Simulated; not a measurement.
**Hydrogen peroxide (H2O2): one species, many methods**

How much do the methods differ for hydrogen peroxide (H2O2)? The plan is to run it at one geometry with functionals of several rungs and with coupled cluster. The yardstick is the atomisation energy at the CCSD(T) limit.

Method: functionals in def2-TZVPP, the program's frozen cores in correlated methods; program: unnamed code, Gaussian basis.

The runs, in order: LDA (SPW92), PBE-D4, revPBE-D4, BLYP-D4, r2SCAN-D4, B97M-V, PBE0-D4, B3LYP-D4, r2SCANh-D4, r2SCAN0-D4, HSE06-D4, BHLYP-D4, CAM-B3LYP-D4, LC-ωPBE, ωB97X-V, ωB97M-V, B2PLYP, PBE-QIDH; CCSD(T)/def2-SVP; CCSD(T)/def2-TZVPP; CCSD(T)/def2-QZVPP; extrapolation to the limit; RPA on PBE.

**1. The geometry**

An earlier PBE0-D4 in a triple-zeta def2 set relaxation fixed the geometry.

SMILES `OO`, 4 atoms, charge 0, spin multiplicity 1.

Atoms are counted from 1 here; the program's logs count them from 0.

Bond lengths: O1–O2 1.426 Å, O1–H3 0.965 Å, O2–H4 0.965 Å. Angles: O2–O1–H3 101.1°, O1–O2–H4 101.1°.

**2. LDA**

This LDA is Slater exchange with PW92 correlation.

The input, in.yaml:

```yaml
crystal:
  periodic: [false, false, false]
  atoms:
    - {symbol: O, position_ang: [-0.486807, -0.581139, 0.030594]}
    - {symbol: O, position_ang: [0.048310, 0.728361, 0.206874]}
    - {symbol: H, position_ang: [0.186354, -1.117019, 0.467398]}
    - {symbol: H, position_ang: [0.252142, 0.969797, -0.704867]}
basis:
  gaussian: {orbitals: def2-TZVPP}
hamiltonian: {xc: lda}
output: {orbitals: {seedname: orbitals}}
```

Started as:

```
dft run in.yaml --threads 2 --pin off --events-out ev --progress --plain --max-ram 32768MiB --backend cpu
```

Further steps of the session: PBE-D4 (GGA); revPBE-D4 (GGA); BLYP-D4 (GGA); r2SCAN-D4 (meta-GGA); B97M-V (meta-GGA); PBE0-D4 (hybrid); B3LYP-D4 (hybrid); r2SCANh-D4 (hybrid); r2SCAN0-D4 (hybrid); HSE06-D4 (hybrid); BHLYP-D4 (hybrid); CAM-B3LYP-D4 (range-separated); LC-ωPBE (range-separated); ωB97X-V (range-separated); ωB97M-V (range-separated); B2PLYP (double hybrid); PBE-QIDH (double hybrid); CCSD(T) in def2-SVP; CCSD(T) in def2-TZVPP; CCSD(T) in def2-QZVPP; RPA on PBE orbitals.

**Question.** What will the summary of the whole plan be? Wanted: atomisation energy, CCSD(T)/CBS; farthest beyond LDA; mean size of error, GGA; mean size of error, meta-GGA; mean size of error, hybrid; mean size of error, range-separated; mean size of error, double hybrid; gap, smallest and largest; T1 diagnostic.

**Answer**, as computed:

```
                               quantity                                      value
        atomisation energy, CCSD(T)/CBS                              1124.4 kJ/mol
  functionals within 5.6 kJ/mol (0.5 %)  revPBE-D4, CAM-B3LYP-D4, ωB97X-V, ωB97M-V
                    farthest beyond LDA                   BHLYP-D4 (-112.1 kJ/mol)
                mean size of error, GGA                                28.2 kJ/mol
           mean size of error, meta-GGA                                 9.6 kJ/mol
             mean size of error, hybrid                                43.9 kJ/mol
    mean size of error, range-separated                                 5.6 kJ/mol
      mean size of error, double hybrid                                37.3 kJ/mol
              gap, smallest and largest  5.39 eV (LDA (SPW92)), 14.19 eV (LC-ωPBE)
                          T1 diagnostic                                     0.0105
triples share of the correlation energy                                      3.4 %
```

What this shows: The LDA atomisation energy is off by 273.5 kJ/mol (24 %): it overbinds. PBE-D4 misses by +53.3 kJ/mol. Double hybrids carry the basis error of their MP2 part in triple zeta, and no dispersion term here, so their miss is partly the set-up's. Taken by rung, range-separated functionals do best (5.6 kJ/mol on average) and hybrid ones worst beyond LDA (43.9 kJ/mol). The mean of the hybrids holds BHLYP, with half exact exchange. Misses under about 5.6 kJ/mol are within the doubt on the reference itself, which lacks core-valence correlation, relativity and higher excitations. Hartree-Fock recovers 50 % of the binding; the rest is correlation. CCSD(T) in def2-SVP is off by -115.7 kJ/mol, worse than the median functional, from the basis alone. The gap grows from 5.4 to 14.2 eV across the functionals, mostly with the share of exact exchange. Against the measured enthalpy of formation, CCSD(T)/CBS is off by +2.3 kJ/mol and PBE-D4 by -51.0 kJ/mol. Left out at every level are anharmonicity, which would lower the calculated values a little, and the spin-orbit lowering of the O atoms, which would raise them a little; core-valence correlation, missing in the reference, would lower it.

**Sources of the measured values.**

Hydrogen peroxide is a twisted chain in which a single O–O bond joins two hydroxyl groups turned out of a common plane. In the gas the O–O bond is 1.4518 ± 0.0006 Å long and the O–H bond 0.962 ± 0.001 Å, with an H–O–O angle of 100.0 ± 0.1° and a dihedral angle of 113.7 ± 0.2° [2]. These are equilibrium parameters, fitted to the rotational constants of HOOH, HOOD and DOOD after coupled-cluster corrections for vibration [2]. They can be compared directly with a computed minimum, though they are not wholly independent of theory.

The measured rotational constants describe the vibrating molecule. For the ground state of HOOH, A, B and C are 301730.35, 26168.41 and 25158.11 MHz, and for DOOD 165084.51, 23328.73 and 22018.50 MHz, all quoted from earlier work [2]. Vibrational averaging places them below the constants of the static equilibrium structure, so a calculation at the minimum should give larger ones.

The two hydroxyl groups can also tunnel through the trans barrier between mirror-image forms, which splits the ground state. In HOOD, studied by submillimetre and far-infrared spectroscopy in a flowing gas of mixed isotopologues at room temperature, the splitting is 173461.54 ± 0.02 MHz [2], or roughly 6 cm⁻¹. The fit includes interaction between the two sublevels and gives each its own constants: A, B and C are 212836.71, 24848.38 and 23397.99 MHz in the lower, and 212665.34, 24812.97 and 23447.92 MHz in the upper, with fit uncertainties below 0.1 MHz [2]. A static calculation has no such splitting; it appears only when the torsional motion is solved on the potential. It also depends strongly on isotope, and in HOOH is roughly twice as large.

The infrared bands belong to H₂O₂ in ices and are doubtful as frequencies of the free molecule. After electron-irradiated water ice had been warmed to 170 K and most of the water had sublimed, the residue showed the asymmetric bend at 1389 cm⁻¹, the symmetric bend at 1454 cm⁻¹ and their combination at 2848 cm⁻¹ [3]. In the crystalline water ice at 12 K the combination band lay at 2851 ± 2 cm⁻¹ and was about 45 cm⁻¹ wide [3]. Hydrogen bonding stiffens the bends, the asymmetric one most, and so puts them well above their gas-phase positions. H₂¹⁸O₂, formed at 10 K in an ice grown from acetylene, ¹⁸O₂ and hydrogen atoms, absorbed at 832 and 1384 cm⁻¹ in reflection–absorption spectra [1]; the lower band is probably the O–O stretch.

Sources

[1] "Formation of complex molecules in translucent clouds: Acetaldehyde, vinyl alcohol, ketene, and ethanol via nonenergetic processing of C2H2 ice" (2020, arXiv:2002.06971)
[2] "Accidental Interaction in the Torsional Spectrum of Singly Deuterated Hydrogen Peroxide HOOD" (2021, arXiv:2105.09186)
[3] "Formation of Hydrogen, Oxygen, and Hydrogen Peroxide in Electron Irradiated Crystalline Water Ice" (2005, arXiv:astro-ph/0511548)

Active Thermochemical Tables 1.112 reports, for the gas of H2O2 at 298.15 K: enthalpy of formation -135.442 ± 0.064 kJ/mol.

Timing: 22 of the runs behind this (inputs of 4 atoms) took 0.2 to 10 s of wall time each (median 0.8 s), on 2 threads (processor not recorded). Of these: CCSD(T)/def2-SVP single point, 0.2 s; revPBE-D4/def2-TZVPP single point, 0.45 s; B3LYP-D4/def2-TZVPP single point, 0.65 s; LC-wPBE/def2-TZVPP single point, 1.1 s; B97M-V/def2-TZVPP single point, 1.6 s; CCSD(T)/def2-QZVPP single point, 10 s. Each time covers all that its run computed. The program was a development build.
